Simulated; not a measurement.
**(H2Al-mu-PH2)2 (Al2P2H8): a spread of methods and bases**

Aim: run (H2Al-mu-PH2)2 (Al2P2H8) under a spread of inputs, and see what each costs and gives.

Method: the settings change from run to run; program: unnamed code, Gaussian basis.

## Step 1: The relaxed structure

An earlier PBE0-D4/def2-SVP relaxation fixed the geometry.

12 atoms, charge 0, spin multiplicity 1.

Atoms are counted from 1 here; the program's logs count them from 0.

Bond lengths: Al1–H2 1.591 Å, Al1–H3 1.591 Å, Al1–P4 2.455 Å, Al1–P8 2.455 Å, P4–Al5 2.455 Å, P4–H9 1.416 Å, P4–H10 1.416 Å, Al5–H6 1.591 Å, Al5–H7 1.591 Å, Al5–P8 2.455 Å, P8–H11 1.416 Å, P8–H12 1.416 Å. Angles: H2–Al1–H3 125.5°, H2–Al1–P4 109.8°, H2–Al1–P8 109.8°, H3–Al1–P4 109.9°, H3–Al1–P8 109.9°, P4–Al1–P8 84.2°, Al1–P4–Al5 95.8°, Al1–P4–H9 115.4°, Al1–P4–H10 115.3°, Al5–P4–H9 115.5°, Al5–P4–H10 115.2°, H9–P4–H10 100.7°, P4–Al5–H6 109.8°, P4–Al5–H7 110.0°, P4–Al5–P8 84.2°, H6–Al5–H7 125.5°, H6–Al5–P8 109.7°, H7–Al5–P8 110.0° and more.

## Step 2: RPBE/STO-3G

in.yaml reads:

```yaml
crystal:
  periodic: [false, false, false]
  atoms:
    - {symbol: Al, position_ang: [-1.685085, -0.165776, -0.671185]}
    - {symbol: H, position_ang: [-2.651022, 1.090367, -0.527759]}
    - {symbol: H, position_ang: [-2.068137, -1.552287, -1.351088]}
    - {symbol: P, position_ang: [-0.522935, -0.569731, 1.453512]}
    - {symbol: Al, position_ang: [1.684209, 0.169752, 0.672504]}
    - {symbol: H, position_ang: [2.652550, -1.084572, 0.528927]}
    - {symbol: H, position_ang: [2.064768, 1.556655, 1.352966]}
    - {symbol: P, position_ang: [0.523111, 0.568821, -1.453732]}
    - {symbol: H, position_ang: [-1.039519, 0.130344, 2.570898]}
    - {symbol: H, position_ang: [-0.579432, -1.902045, 1.930124]}
    - {symbol: H, position_ang: [0.582257, 1.897913, -1.939021]}
    - {symbol: H, position_ang: [1.039225, -0.139430, -2.566146]}
basis:
  gaussian: {orbitals: STO-3G}
hamiltonian: {xc: {name: RPBE}}
```

Started as:

```sh
$ dft run in.yaml --threads 4 --pin off --events-out ev --progress --plain --max-ram 3916MiB
```

Standard output:

```text
Functional definition: RPBE
  name "RPBE"
  cite "Hammer, Hansen & Nørskov, Phys. Rev. B 59, 7413 (1999) doi:10.1103/PhysRevB.59.7413"
  cite "Perdew, Burke & Ernzerhof, Phys. Rev. Lett. 77, 3865 (1996) doi:10.1103/PhysRevLett.77.3865"
  parameter kappa = 0.804
  parameter beta = 0.06672455060314922
  exchange = rpbe_x(kappa = kappa, mu = beta*pi^2/3)
  correlation = pbe_c(beta = beta)
488 factors; integrals over basis functions are off by at most 3.5e-5 eV
mean field evaluation 1: about -31528.0356 eV, gradient 3.0e1 eV
mean field evaluation 2: about -31527.9622 eV, gradient 3.0e1 eV
mean field evaluation 4: about -31531.3338 eV, gradient 7.3e-1 eV
mean field evaluation 8: about -31531.2682 eV, gradient 2.1e-3 eV
mean field -31531.26822570 eV, -1158.7527346334 hartree, gradient 7.3e-5 eV, S^2 0.000000; 0 other end points of the search recorded, 0 dependent functions left out
reference -31531.26825175 eV, -1158.7527355907 hartree; 32, 32 occupied and 12, 12 virtual orbitals, 488 factors
Total energy: -31531.26825175 eV, -1158.7527355907 hartree
```

Run time: 0.4 s. Hardware: 4 threads of Arm Neoverse V2, shared host.

## Step 3: wB97X/def2-SVPD

This run has atoms shaken by 0.15 Å.

in.yaml reads:

```yaml
crystal:
  periodic: [false, false, false]
  atoms:
    - {symbol: Al, position_ang: [-1.619996, -0.322543, -0.586133]}
    - {symbol: H, position_ang: [-2.735161, 1.233701, -0.312885]}
    - {symbol: H, position_ang: [-2.308549, -1.334152, -1.082729]}
    - {symbol: P, position_ang: [-0.536951, -0.586036, 1.380796]}
    - {symbol: Al, position_ang: [1.532391, 0.174941, 0.541517]}
    - {symbol: H, position_ang: [2.980548, -1.141791, 0.473253]}
    - {symbol: H, position_ang: [1.882182, 1.666723, 1.276252]}
    - {symbol: P, position_ang: [0.448348, 0.479822, -1.430366]}
    - {symbol: H, position_ang: [-1.182419, -0.090873, 2.528438]}
    - {symbol: H, position_ang: [-0.526020, -1.998409, 1.830166]}
    - {symbol: H, position_ang: [0.654218, 2.123555, -1.761141]}
    - {symbol: H, position_ang: [1.076172, -0.192369, -2.544597]}
basis:
  gaussian: {orbitals: def2-SVPD}
hamiltonian: {xc: {name: wB97X}}
scf: {omitted_lower_state_checks: [starts]}
```

The command is unchanged.

Standard output, shortened:

```text
Functional definition: wB97X
  name "wB97X"
  cite "Chai & Head-Gordon, J. Chem. Phys. 128, 084106 (2008) doi:10.1063/1.2834918"
  cite "Becke, J. Chem. Phys. 107, 8554 (1997) doi:10.1063/1.475007"
[...]
  # The coefficients of nought are those of the uniform gas.
[...]
      + exact_x_lr(omega)
[...]
      + integral(e_c_pw_opposite_spin*poly(b97_u_opposite, 1, cos1, cos2, cos3, cos4))
[...]
1478 factors; their error is unknown
631 factors; integrals over basis functions are off by at most 6.1e-6 eV
[...]
mean field -31889.47310867 eV, -1171.9165212823 hartree, gradient 2.9e-5 eV, S^2 0.000000; 0 other end points of the search recorded, 0 dependent functions left out
reference -31889.47304825 eV, -1171.9165190620 hartree; 32, 32 occupied and 128, 128 virtual orbitals, 1478 factors
Total energy: -31889.47304825 eV, -1171.9165190620 hartree
Checks for a lower state left out: starts
```

Wall time 6 s (4 threads of Arm Neoverse V2, shared host).

## Step 4: PBE0/def2-TZVP

Set apart from the defaults: D4 dispersion.

in.yaml reads:

```yaml
crystal:
  periodic: [false, false, false]
  atoms:
    - {symbol: Al, position_ang: [-1.685085, -0.165776, -0.671185]}
    - {symbol: H, position_ang: [-2.651022, 1.090367, -0.527759]}
    - {symbol: H, position_ang: [-2.068137, -1.552287, -1.351088]}
    - {symbol: P, position_ang: [-0.522935, -0.569731, 1.453512]}
    - {symbol: Al, position_ang: [1.684209, 0.169752, 0.672504]}
    - {symbol: H, position_ang: [2.652550, -1.084572, 0.528927]}
    - {symbol: H, position_ang: [2.064768, 1.556655, 1.352966]}
    - {symbol: P, position_ang: [0.523111, 0.568821, -1.453732]}
    - {symbol: H, position_ang: [-1.039519, 0.130344, 2.570898]}
    - {symbol: H, position_ang: [-0.579432, -1.902045, 1.930124]}
    - {symbol: H, position_ang: [0.582257, 1.897913, -1.939021]}
    - {symbol: H, position_ang: [1.039225, -0.139430, -2.566146]}
basis:
  gaussian: {orbitals: def2-TZVP}
hamiltonian: {xc: {name: PBE0}, dispersion: d4}
scf: {omitted_lower_state_checks: [starts]}
```

Same command.

Standard output:

```text
Functional definition: PBE0
  name "PBE0"
  cite "Adamo & Barone, J. Chem. Phys. 110, 6158 (1999) doi:10.1063/1.478522"
  cite "Perdew, Burke & Ernzerhof, Phys. Rev. Lett. 77, 3865 (1996) doi:10.1103/PhysRevLett.77.3865"
  parent pbe
  parameter a = 0.25
  parameter kappa = 0.804
  parameter beta = 0.06672455060314922
  exchange = (1 - a)*pbe_x(kappa = kappa, mu = beta*pi^2/3) + a*exact_x
  correlation = pbe_c(beta = beta)
these checks for a lower state are left out or cut short: starts
1474 factors; their error is unknown
mean field evaluation 1: about -31889.2974 eV, gradient 1.7e1 eV
mean field evaluation 2: about -31889.9990 eV, gradient 1.0e1 eV
mean field evaluation 4: about -31890.2418 eV, gradient 6.3e-1 eV
mean field evaluation 8: about -31890.2841 eV, gradient 7.8e-2 eV
mean field -31890.28415069 eV, -1171.9463265267 hartree, gradient 5.6e-5 eV, S^2 0.000000; 0 other end points of the search recorded, 0 dependent functions left out
reference -31890.28419705 eV, -1171.9463282305 hartree; 32, 32 occupied and 164, 164 virtual orbitals, 1474 factors
Total energy: -31890.59358409 eV, -1171.9576979944 hartree
Checks for a lower state left out: starts
```

Run time: 2.3 s. Hardware: 4 threads of Arm Neoverse V2, shared host.

## Step 5: SVWN5/def2-TZVP

This run has finite nuclei.

in.yaml, as its differences from that of step 4:

```diff
@@ -16,4 +16,3 @@
 basis:
-  gaussian: {orbitals: def2-TZVP}
-hamiltonian: {xc: {name: PBE0}, dispersion: d4}
-scf: {omitted_lower_state_checks: [starts]}
+  gaussian: {orbitals: def2-TZVP, nuclear_model: gaussian}
+hamiltonian: {xc: {name: SVWN5}}
```

Launched as before.

Standard output:

```text
Functional definition: SVWN5
  name "SVWN5"
  cite "Dirac, Proc. Camb. Phil. Soc. 26, 376 (1930) doi:10.1017/S0305004100016108"
  cite "Slater, Phys. Rev. 81, 385 (1951) doi:10.1103/PhysRev.81.385"
  cite "Vosko, Wilk & Nusair, Can. J. Phys. 58, 1200 (1980) doi:10.1139/p80-159"
  exchange = slater_x
  correlation = vwn5_c
1410 factors; their error is unknown
mean field evaluation 1: about -31773.4651 eV, gradient 2.6e1 eV
mean field evaluation 2: about -31774.5001 eV, gradient 2.4e1 eV
mean field evaluation 4: about -31776.1270 eV, gradient 1.7e0 eV
mean field evaluation 8: about -31776.1376 eV, gradient 9.8e-2 eV
mean field evaluation 16: about -31776.1235 eV, gradient 5.4e-5 eV
mean field -31776.12345636 eV, -1167.7509983911 hartree, gradient 5.4e-5 eV, S^2 0.000000; 0 other end points of the search recorded, 0 dependent functions left out
reference -31776.12351497 eV, -1167.7510005449 hartree; 32, 32 occupied and 164, 164 virtual orbitals, 1410 factors
Total energy: -31776.12351497 eV, -1167.7510005449 hartree
```

It took 1.1 s on 4 threads of Arm Neoverse V2, shared host.

## Step 6: All runs side by side

| level | charge | multiplicity | geometry | functions | energy (eV) | time |
| --- | --- | --- | --- | --- | --- | --- |
| RPBE/STO-3G | 0 | 1 | relaxed | 44 | -31531.268 | 0.4 s |
| wB97X/def2-SVPD | 0 | 1 | shaken | 160 | -31889.473 | 6 s |
| PBE0/def2-TZVP | 0 | 1 | relaxed | 196 | -31890.594 | 2.3 s |
| SVWN5/def2-TZVP | 0 | 1 | relaxed | 196 | -31776.124 | 1.1 s |

## Step 7: What came out

| quantity | value |
| --- | --- |
| runs | 4 |
| quickest | RPBE/STO-3G, 0.4 s |
| slowest | wB97X/def2-SVPD, 6 s |
| spread of total energies, same state and geometry | 359.3 eV |

What this shows: Run time spans a factor of 15, from RPBE/STO-3G to wB97X/def2-SVPD. The totals spread over 359 eV; they can't be compared across methods or bases.
